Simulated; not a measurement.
# AlSi (quartet): PBE, BLYP, r2SCAN, B97M-V, PBE0, B3LYP over vertical spin and charge gaps, def2-QZVPP

Aim: run AlSi (quartet) with these functionals over vertical spin and charge gaps, and hold them against the top wave-function level at the same points.

Computed with an electronic-structure code, Gaussian basis. Level: def2-QZVPP, all electrons in the functionals.

Plan: PBE, BLYP, r2SCAN, B97M-V, PBE0, B3LYP, at charge 0, quartet; charge 0, doublet; charge 0, sextet; charge 1, triplet; charge 1, quintet.

### 1 The system

The geometry is a PBE0/def2-TZVP stationary point (not a proven minimum).

2 atoms, charge 0, spin multiplicity 4.

Atoms are counted from 1 here; the program's logs count them from 0.

Bond lengths: Si1–Al2 2.416 Å.

No dispersion term is added; B97M-V holds VV10 nonlocal correlation. B3LYP takes the VWN-RPA correlation.

The geometry shown and the zero of energy belong to the point charge 0, quartet. The yardstick, UCCSD(T), and other wave-function levels (R restricted, U unrestricted, valence and pair active spaces) come from earlier runs.

### 2 PBE, charge 0, quartet

The input, in.yaml:

```yaml
crystal:
  periodic: [false, false, false]
  atoms:
    - {symbol: Si, position_ang: [0.000000, 0.000000, 0.000000]}
    - {symbol: Al, position_ang: [0.000000, 0.000000, 2.416200]}
basis:
  gaussian: {orbitals: "def2-QZVPP.json"}
magnetization: {spin_polarized: true, initial_magnetization: 3}
hamiltonian: {xc: {name: PBE}}
output: {orbitals: {seedname: orbitals}}
```

Started as:

```bash
dft run in.yaml --threads 1 --pin off --events-out ev --progress --plain --max-ram 2393MiB
```

Log, shortened:

```text
Functional definition: PBE
  name "PBE"
  cite "Perdew, Burke & Ernzerhof, Phys. Rev. Lett. 77, 3865 (1996) doi:10.1103/PhysRevLett.77.3865"
  parent pbe
[...]
699 factors; their error is unknown
[...]
mean field -14464.76100316 eV, -531.5701622991 hartree, gradient 3.9e-5 eV, S^2 3.751799; 0 other end points of the search recorded, 0 dependent functions left out
reference -14464.76104035 eV, -531.5701636659 hartree; 15, 12 occupied and 125, 128 virtual orbitals, 699 factors
Total energy: -14464.76104035 eV, -531.5701636659 hartree
```

It took 2.9 s on 1 thread of Arm Neoverse V1, shared host.

From the report: ⟨S²⟩ of the determinant 3.752 (pure quartet: 3.75).

### 3 PBE, charge 0, doublet

Changes to in.yaml since step 2:

```diff
@@ -7,3 +7,3 @@
   gaussian: {orbitals: "def2-QZVPP.json"}
-magnetization: {spin_polarized: true, initial_magnetization: 3}
+magnetization: {spin_polarized: true, initial_magnetization: 1}
 hamiltonian: {xc: {name: PBE}}
```

The command is unchanged.

Log, shortened:

```text
Functional definition: PBE
  name "PBE"
  cite "Perdew, Burke & Ernzerhof, Phys. Rev. Lett. 77, 3865 (1996) doi:10.1103/PhysRevLett.77.3865"
  parent pbe
[...]
699 factors; their error is unknown
[...]
mean field -14464.48483452 eV, -531.5600132887 hartree, gradient 1.9e-6 eV, S^2 1.773123; 16 other end points of the search recorded, 0 dependent functions left out
reference -14464.48486914 eV, -531.5600145611 hartree; 14, 13 occupied and 126, 127 virtual orbitals, 699 factors
Total energy: -14464.48486914 eV, -531.5600145611 hartree
```

Run time: 35 s. Hardware: 1 thread of Arm Neoverse V1, shared host; peak memory 0.29 GiB.

From the report: ⟨S²⟩ of the determinant 1.773 (pure doublet: 0.75). The determinant is far from a pure spin state, so its energy mixes those of several spin states (harmless only where they are near-degenerate, as at dissociation).

From charge 0, quartet: +6.4 kcal/mol.

### 4 PBE, charge 0, sextet

Changes to in.yaml since step 3:

```diff
@@ -7,3 +7,3 @@
   gaussian: {orbitals: "def2-QZVPP.json"}
-magnetization: {spin_polarized: true, initial_magnetization: 1}
+magnetization: {spin_polarized: true, initial_magnetization: 5}
 hamiltonian: {xc: {name: PBE}}
```

The command is unchanged.

Log, shortened:

```text
Functional definition: PBE
  name "PBE"
  cite "Perdew, Burke & Ernzerhof, Phys. Rev. Lett. 77, 3865 (1996) doi:10.1103/PhysRevLett.77.3865"
  parent pbe
[...]
699 factors; their error is unknown
[...]
mean field -14460.94944601 eV, -531.4300901571 hartree, gradient 3.7e-5 eV, S^2 8.750784; 1 other end points of the search recorded, 0 dependent functions left out
reference -14460.94948568 eV, -531.4300916153 hartree; 16, 11 occupied and 124, 129 virtual orbitals, 699 factors
Total energy: -14460.94948568 eV, -531.4300916153 hartree
```

Wall time 3.8 s (1 thread of Arm Neoverse V1, shared host).

From the report: ⟨S²⟩ of the determinant 8.751 (pure sextet: 8.75).

From charge 0, quartet: +87.9 kcal/mol.

### 5 PBE, charge 1, triplet

Changes to in.yaml since step 4:

```diff
@@ -7,3 +7,4 @@
   gaussian: {orbitals: "def2-QZVPP.json"}
-magnetization: {spin_polarized: true, initial_magnetization: 5}
+total_charge: 1
+magnetization: {spin_polarized: true, initial_magnetization: 2}
 hamiltonian: {xc: {name: PBE}}
```

Launched as before.

Log, shortened:

```text
Functional definition: PBE
  name "PBE"
  cite "Perdew, Burke & Ernzerhof, Phys. Rev. Lett. 77, 3865 (1996) doi:10.1103/PhysRevLett.77.3865"
  parent pbe
[...]
699 factors; their error is unknown
[...]
mean field -14457.09406209 eV, -531.2884074115 hartree, gradient 3.6e-6 eV, S^2 2.016038; 6 other end points of the search recorded, 0 dependent functions left out
reference -14457.09410448 eV, -531.2884089692 hartree; 14, 12 occupied and 126, 128 virtual orbitals, 699 factors
Total energy: -14457.09410448 eV, -531.2884089692 hartree
```

Wall time 12 s (1 thread of Arm Neoverse V1, shared host); peak memory 0.26 GiB.

From the report: ⟨S²⟩ of the determinant 2.016 (pure triplet: 2.00).

From charge 0, quartet: +176.8 kcal/mol.

### 6 PBE, charge 1, quintet

Changes to in.yaml since step 5:

```diff
@@ -8,3 +8,3 @@
 total_charge: 1
-magnetization: {spin_polarized: true, initial_magnetization: 2}
+magnetization: {spin_polarized: true, initial_magnetization: 4}
 hamiltonian: {xc: {name: PBE}}
```

Launched as before.

Log, shortened:

```text
Functional definition: PBE
  name "PBE"
  cite "Perdew, Burke & Ernzerhof, Phys. Rev. Lett. 77, 3865 (1996) doi:10.1103/PhysRevLett.77.3865"
  parent pbe
[...]
699 factors; their error is unknown
[...]
mean field -14455.20727439 eV, -531.2190692425 hartree, gradient 3.7e-5 eV, S^2 6.000427; 0 other end points of the search recorded, 0 dependent functions left out
reference -14455.20732051 eV, -531.2190709373 hartree; 15, 11 occupied and 125, 129 virtual orbitals, 699 factors
Total energy: -14455.20732051 eV, -531.2190709373 hartree
```

It took 2.8 s on 1 thread of Arm Neoverse V1, shared host.

From the report: ⟨S²⟩ of the determinant 6.000 (pure quintet: 6.00).

From charge 0, quartet: +220.3 kcal/mol.

### 7 BLYP, charge 0, quartet

The input, in.yaml:

```yaml
crystal:
  periodic: [false, false, false]
  atoms:
    - {symbol: Si, position_ang: [0.000000, 0.000000, 0.000000]}
    - {symbol: Al, position_ang: [0.000000, 0.000000, 2.416200]}
basis:
  gaussian: {orbitals: "def2-QZVPP.json"}
magnetization: {spin_polarized: true, initial_magnetization: 3}
hamiltonian: {xc: {name: BLYP}}
```

Same command.

Log, shortened:

```text
Functional definition: BLYP
  name "BLYP"
  cite "Becke, Phys. Rev. A 38, 3098 (1988) doi:10.1103/PhysRevA.38.3098"
  cite "Lee, Yang & Parr, Phys. Rev. B 37, 785 (1988) doi:10.1103/PhysRevB.37.785"
[...]
699 factors; their error is unknown
[...]
mean field -14472.66775164 eV, -531.8607299463 hartree, gradient 5.2e-5 eV, S^2 3.751585; 0 other end points of the search recorded, 0 dependent functions left out
reference -14472.66798983 eV, -531.8607386996 hartree; 15, 12 occupied and 125, 128 virtual orbitals, 699 factors
Total energy: -14472.66798983 eV, -531.8607386996 hartree
```

It took 2.9 s on 1 thread of Arm Neoverse V1, shared host.

From the report: ⟨S²⟩ of the determinant 3.752 (pure quartet: 3.75).

### 8 BLYP, charge 0, doublet

Changes to in.yaml since step 7:

```diff
@@ -7,3 +7,3 @@
   gaussian: {orbitals: "def2-QZVPP.json"}
-magnetization: {spin_polarized: true, initial_magnetization: 3}
+magnetization: {spin_polarized: true, initial_magnetization: 1}
 hamiltonian: {xc: {name: BLYP}}
```

Launched as before.

Log, shortened:

```text
Functional definition: BLYP
  name "BLYP"
  cite "Becke, Phys. Rev. A 38, 3098 (1988) doi:10.1103/PhysRevA.38.3098"
  cite "Lee, Yang & Parr, Phys. Rev. B 37, 785 (1988) doi:10.1103/PhysRevB.37.785"
[...]
699 factors; their error is unknown
[...]
mean field -14472.44123569 eV, -531.8524056385 hartree, gradient 6.9e-7 eV, S^2 1.765910; 17 other end points of the search recorded, 0 dependent functions left out
reference -14472.44147066 eV, -531.8524142735 hartree; 14, 13 occupied and 126, 127 virtual orbitals, 699 factors
Total energy: -14472.44147066 eV, -531.8524142735 hartree
```

It took 43 s on 1 thread of Arm Neoverse V1, shared host; peak memory 0.29 GiB.

From the report: ⟨S²⟩ of the determinant 1.766 (pure doublet: 0.75). The determinant is far from a pure spin state, so its energy mixes those of several spin states (harmless only where they are near-degenerate, as at dissociation).

From charge 0, quartet: +5.2 kcal/mol.

### 9 BLYP, charge 0, sextet

Changes to in.yaml since step 8:

```diff
@@ -7,3 +7,3 @@
   gaussian: {orbitals: "def2-QZVPP.json"}
-magnetization: {spin_polarized: true, initial_magnetization: 1}
+magnetization: {spin_polarized: true, initial_magnetization: 5}
 hamiltonian: {xc: {name: BLYP}}
```

Launched as before.

Log, shortened:

```text
Functional definition: BLYP
  name "BLYP"
  cite "Becke, Phys. Rev. A 38, 3098 (1988) doi:10.1103/PhysRevA.38.3098"
  cite "Lee, Yang & Parr, Phys. Rev. B 37, 785 (1988) doi:10.1103/PhysRevB.37.785"
[...]
699 factors; their error is unknown
[...]
mean field -14468.49355408 eV, -531.7073310152 hartree, gradient 1.7e-5 eV, S^2 8.750726; 1 other end points of the search recorded, 0 dependent functions left out
reference -14468.49379400 eV, -531.7073398322 hartree; 16, 11 occupied and 124, 129 virtual orbitals, 699 factors
Total energy: -14468.49379400 eV, -531.7073398322 hartree
```

It took 4 s on 1 thread of Arm Neoverse V1, shared host.

From the report: ⟨S²⟩ of the determinant 8.751 (pure sextet: 8.75).

From charge 0, quartet: +96.3 kcal/mol.

### 10 BLYP, charge 1, triplet

Changes to in.yaml since step 9:

```diff
@@ -7,3 +7,4 @@
   gaussian: {orbitals: "def2-QZVPP.json"}
-magnetization: {spin_polarized: true, initial_magnetization: 5}
+total_charge: 1
+magnetization: {spin_polarized: true, initial_magnetization: 2}
 hamiltonian: {xc: {name: BLYP}}
```

The command is unchanged.

Log, shortened:

```text
Functional definition: BLYP
  name "BLYP"
  cite "Becke, Phys. Rev. A 38, 3098 (1988) doi:10.1103/PhysRevA.38.3098"
  cite "Lee, Yang & Parr, Phys. Rev. B 37, 785 (1988) doi:10.1103/PhysRevB.37.785"
[...]
699 factors; their error is unknown
[...]
mean field -14465.24331648 eV, -531.5878869866 hartree, gradient 1.0e-5 eV, S^2 2.005796; 8 other end points of the search recorded, 0 dependent functions left out
reference -14465.24357904 eV, -531.5878966353 hartree; 14, 12 occupied and 126, 128 virtual orbitals, 699 factors
Total energy: -14465.24357904 eV, -531.5878966353 hartree
```

Wall time 21 s (1 thread of Arm Neoverse V1, shared host); peak memory 0.25 GiB.

From the report: ⟨S²⟩ of the determinant 2.006 (pure triplet: 2.00).

From charge 0, quartet: +171.2 kcal/mol.

### 11 BLYP, charge 1, quintet

Changes to in.yaml since step 10:

```diff
@@ -8,3 +8,3 @@
 total_charge: 1
-magnetization: {spin_polarized: true, initial_magnetization: 2}
+magnetization: {spin_polarized: true, initial_magnetization: 4}
 hamiltonian: {xc: {name: BLYP}}
```

The command is unchanged.

Log, shortened:

```text
Functional definition: BLYP
  name "BLYP"
  cite "Becke, Phys. Rev. A 38, 3098 (1988) doi:10.1103/PhysRevA.38.3098"
  cite "Lee, Yang & Parr, Phys. Rev. B 37, 785 (1988) doi:10.1103/PhysRevB.37.785"
[...]
699 factors; their error is unknown
[...]
mean field -14463.06403699 eV, -531.5077999425 hartree, gradient 1.9e-5 eV, S^2 6.000395; 0 other end points of the search recorded, 0 dependent functions left out
reference -14463.06430181 eV, -531.5078096743 hartree; 15, 11 occupied and 125, 129 virtual orbitals, 699 factors
Total energy: -14463.06430181 eV, -531.5078096743 hartree
```

Wall time 3.5 s (1 thread of Arm Neoverse V1, shared host).

From the report: ⟨S²⟩ of the determinant 6.000 (pure quintet: 6.00).

From charge 0, quartet: +221.5 kcal/mol.

### 12 r2SCAN, charge 0, quartet

The input, in.yaml:

```yaml
crystal:
  periodic: [false, false, false]
  atoms:
    - {symbol: Si, position_ang: [0.000000, 0.000000, 0.000000]}
    - {symbol: Al, position_ang: [0.000000, 0.000000, 2.416200]}
basis:
  gaussian: {orbitals: "def2-QZVPP.json"}
magnetization: {spin_polarized: true, initial_magnetization: 3}
hamiltonian: {xc: {name: r2SCAN}}
```

Same command.

Log, shortened:

```text
Functional definition: r2SCAN
  name "r2SCAN"
  cite "Furness, Kaplan, Ning, Perdew & Sun, J. Phys. Chem. Lett. 11, 8208 (2020) doi:10.1021/acs.jpclett.0c02405"
  cite "Furness, Kaplan, Ning, Perdew & Sun, J. Phys. Chem. Lett. 11, 9248 (2020) doi:10.1021/acs.jpclett.0c03077"
  parent r2scan
[...]
699 factors; their error is unknown
[...]
mean field -14470.73939699 eV, -531.7898642199 hartree, gradient 5.7e-5 eV, S^2 3.754323; 0 other end points of the search recorded, 0 dependent functions left out
reference -14470.73941631 eV, -531.7898649301 hartree; 15, 12 occupied and 125, 128 virtual orbitals, 699 factors
Total energy: -14470.73941631 eV, -531.7898649301 hartree
```

It took 7.5 s on 1 thread of Arm Neoverse V1, shared host; peak memory 0.25 GiB.

From the report: ⟨S²⟩ of the determinant 3.754 (pure quartet: 3.75).

### 13 r2SCAN, charge 0, doublet

Changes to in.yaml since step 12:

```diff
@@ -7,3 +7,3 @@
   gaussian: {orbitals: "def2-QZVPP.json"}
-magnetization: {spin_polarized: true, initial_magnetization: 3}
+magnetization: {spin_polarized: true, initial_magnetization: 1}
 hamiltonian: {xc: {name: r2SCAN}}
```

Same command.

Log, shortened:

```text
Functional definition: r2SCAN
  name "r2SCAN"
  cite "Furness, Kaplan, Ning, Perdew & Sun, J. Phys. Chem. Lett. 11, 8208 (2020) doi:10.1021/acs.jpclett.0c02405"
  cite "Furness, Kaplan, Ning, Perdew & Sun, J. Phys. Chem. Lett. 11, 9248 (2020) doi:10.1021/acs.jpclett.0c03077"
  parent r2scan
[...]
699 factors; their error is unknown
[...]
mean field -14470.55342910 eV, -531.7830300259 hartree, gradient 2.3e-6 eV, S^2 1.802735; 10 other end points of the search recorded, 0 dependent functions left out
reference -14470.55344906 eV, -531.7830307595 hartree; 14, 13 occupied and 126, 127 virtual orbitals, 699 factors
Total energy: -14470.55344906 eV, -531.7830307595 hartree
```

Run time: 64 s. Hardware: 1 thread of Arm Neoverse V1, shared host; peak memory 0.33 GiB.

From the report: ⟨S²⟩ of the determinant 1.803 (pure doublet: 0.75). The determinant is far from a pure spin state, so its energy mixes those of several spin states (harmless only where they are near-degenerate, as at dissociation).

From charge 0, quartet: +4.3 kcal/mol.

### 14 r2SCAN, charge 0, sextet

Changes to in.yaml since step 13:

```diff
@@ -7,3 +7,3 @@
   gaussian: {orbitals: "def2-QZVPP.json"}
-magnetization: {spin_polarized: true, initial_magnetization: 1}
+magnetization: {spin_polarized: true, initial_magnetization: 5}
 hamiltonian: {xc: {name: r2SCAN}}
```

Same command.

Log, shortened:

```text
Functional definition: r2SCAN
  name "r2SCAN"
  cite "Furness, Kaplan, Ning, Perdew & Sun, J. Phys. Chem. Lett. 11, 8208 (2020) doi:10.1021/acs.jpclett.0c02405"
  cite "Furness, Kaplan, Ning, Perdew & Sun, J. Phys. Chem. Lett. 11, 9248 (2020) doi:10.1021/acs.jpclett.0c03077"
  parent r2scan
[...]
699 factors; their error is unknown
[...]
mean field -14467.32739156 eV, -531.6644753329 hartree, gradient 5.4e-5 eV, S^2 8.751486; 1 other end points of the search recorded, 0 dependent functions left out
reference -14467.32741160 eV, -531.6644760695 hartree; 16, 11 occupied and 124, 129 virtual orbitals, 699 factors
Total energy: -14467.32741160 eV, -531.6644760695 hartree
```

Wall time 10 s (1 thread of Arm Neoverse V1, shared host).

From the report: ⟨S²⟩ of the determinant 8.751 (pure sextet: 8.75).

From charge 0, quartet: +78.7 kcal/mol.

### 15 r2SCAN, charge 1, triplet

Changes to in.yaml since step 14:

```diff
@@ -7,3 +7,4 @@
   gaussian: {orbitals: "def2-QZVPP.json"}
-magnetization: {spin_polarized: true, initial_magnetization: 5}
+total_charge: 1
+magnetization: {spin_polarized: true, initial_magnetization: 2}
 hamiltonian: {xc: {name: r2SCAN}}
```

The command is unchanged.

Log, shortened:

```text
Functional definition: r2SCAN
  name "r2SCAN"
  cite "Furness, Kaplan, Ning, Perdew & Sun, J. Phys. Chem. Lett. 11, 8208 (2020) doi:10.1021/acs.jpclett.0c02405"
  cite "Furness, Kaplan, Ning, Perdew & Sun, J. Phys. Chem. Lett. 11, 9248 (2020) doi:10.1021/acs.jpclett.0c03077"
  parent r2scan
[...]
699 factors; their error is unknown
[...]
mean field -14462.97396733 eV, -531.5044899437 hartree, gradient 1.1e-5 eV, S^2 2.038903; 6 other end points of the search recorded, 0 dependent functions left out
reference -14462.97398475 eV, -531.5044905837 hartree; 14, 12 occupied and 126, 128 virtual orbitals, 699 factors
Total energy: -14462.97398475 eV, -531.5044905837 hartree
```

Run time: 35 s. Hardware: 1 thread of Arm Neoverse V1, shared host; peak memory 0.3 GiB.

From the report: ⟨S²⟩ of the determinant 2.039 (pure triplet: 2.00).

From charge 0, quartet: +179.1 kcal/mol.

### 16 r2SCAN, charge 1, quintet

Changes to in.yaml since step 15:

```diff
@@ -8,3 +8,3 @@
 total_charge: 1
-magnetization: {spin_polarized: true, initial_magnetization: 2}
+magnetization: {spin_polarized: true, initial_magnetization: 4}
 hamiltonian: {xc: {name: r2SCAN}}
```

Same command.

Log, shortened:

```text
Functional definition: r2SCAN
  name "r2SCAN"
  cite "Furness, Kaplan, Ning, Perdew & Sun, J. Phys. Chem. Lett. 11, 8208 (2020) doi:10.1021/acs.jpclett.0c02405"
  cite "Furness, Kaplan, Ning, Perdew & Sun, J. Phys. Chem. Lett. 11, 9248 (2020) doi:10.1021/acs.jpclett.0c03077"
  parent r2scan
[...]
699 factors; their error is unknown
[...]
mean field -14461.48989269 eV, -531.4499512064 hartree, gradient 5.6e-5 eV, S^2 6.000793; 0 other end points of the search recorded, 0 dependent functions left out
reference -14461.48991092 eV, -531.4499518764 hartree; 15, 11 occupied and 125, 129 virtual orbitals, 699 factors
Total energy: -14461.48991092 eV, -531.4499518764 hartree
```

Wall time 7.5 s (1 thread of Arm Neoverse V1, shared host); peak memory 0.25 GiB.

From the report: ⟨S²⟩ of the determinant 6.001 (pure quintet: 6.00).

From charge 0, quartet: +213.3 kcal/mol.

### 17 B97M-V, charge 0, quartet

The input, in.yaml:

```yaml
crystal:
  periodic: [false, false, false]
  atoms:
    - {symbol: Si, position_ang: [0.000000, 0.000000, 0.000000]}
    - {symbol: Al, position_ang: [0.000000, 0.000000, 2.416200]}
basis:
  gaussian: {orbitals: "def2-QZVPP.json"}
magnetization: {spin_polarized: true, initial_magnetization: 3}
hamiltonian: {xc: {name: B97M-V}}
```

The command is unchanged.

Log, shortened:

```text
Functional definition: B97M-V
  name "B97M-V"
  cite "Mardirossian & Head-Gordon, J. Chem. Phys. 142, 074111 (2015) doi:10.1063/1.4907719"
  cite "Becke, J. Chem. Phys. 107, 8554 (1997) doi:10.1063/1.475007"
  cite "Vydrov & Van Voorhis, J. Chem. Phys. 133, 244103 (2010) doi:10.1063/1.3521275"
  # Of w^i u^j: cxij and so on, Table III.
[...]
  gx(w, u) = cx00 + cx01*u + cx02*u^2 + (cx10 + cx11*u)*w
[...]
  gos(w, u) = cos00 + cos01*u + cos03*u^3 + cos10*w + cos32*w^3*u^2
[...]
      + integral(e_c_pw_mod_opposite_spin*gos(b97_w_opposite, b97_u_opposite)) + vv10(b, c)
699 factors; their error is unknown
[...]
mean field -14468.50633595 eV, -531.7078007404 hartree, gradient 6.1e-5 eV, S^2 3.754132; 0 other end points of the search recorded, 0 dependent functions left out
reference -14468.50638937 eV, -531.7078027033 hartree; 15, 12 occupied and 125, 128 virtual orbitals, 699 factors
Total energy: -14468.50638937 eV, -531.7078027033 hartree
```

It took 11 s on 1 thread of Arm Neoverse V1, shared host.

From the report: ⟨S²⟩ of the determinant 3.754 (pure quartet: 3.75).

### 18 B97M-V, charge 0, doublet

Changes to in.yaml since step 17:

```diff
@@ -7,3 +7,3 @@
   gaussian: {orbitals: "def2-QZVPP.json"}
-magnetization: {spin_polarized: true, initial_magnetization: 3}
+magnetization: {spin_polarized: true, initial_magnetization: 1}
 hamiltonian: {xc: {name: B97M-V}}
```

The command is unchanged.

Log, shortened:

```text
Functional definition: B97M-V
  name "B97M-V"
  cite "Mardirossian & Head-Gordon, J. Chem. Phys. 142, 074111 (2015) doi:10.1063/1.4907719"
  cite "Becke, J. Chem. Phys. 107, 8554 (1997) doi:10.1063/1.475007"
  cite "Vydrov & Van Voorhis, J. Chem. Phys. 133, 244103 (2010) doi:10.1063/1.3521275"
  # Of w^i u^j: cxij and so on, Table III.
[...]
  gx(w, u) = cx00 + cx01*u + cx02*u^2 + (cx10 + cx11*u)*w
[...]
  gos(w, u) = cos00 + cos01*u + cos03*u^3 + cos10*w + cos32*w^3*u^2
[...]
      + integral(e_c_pw_mod_opposite_spin*gos(b97_w_opposite, b97_u_opposite)) + vv10(b, c)
699 factors; their error is unknown
[...]
mean field -14468.20486128 eV, -531.6967217507 hartree, gradient 7.5e-6 eV, S^2 1.770072; 13 other end points of the search recorded, 0 dependent functions left out
reference -14468.20491186 eV, -531.6967236092 hartree; 14, 13 occupied and 126, 127 virtual orbitals, 699 factors
Total energy: -14468.20491186 eV, -531.6967236092 hartree
```

It took 97 s on 1 thread of Arm Neoverse V1, shared host; peak memory 0.39 GiB.

From the report: ⟨S²⟩ of the determinant 1.770 (pure doublet: 0.75). The determinant is far from a pure spin state, so its energy mixes those of several spin states (harmless only where they are near-degenerate, as at dissociation).

From charge 0, quartet: +7.0 kcal/mol.

(Continued in part 2 of 2.)
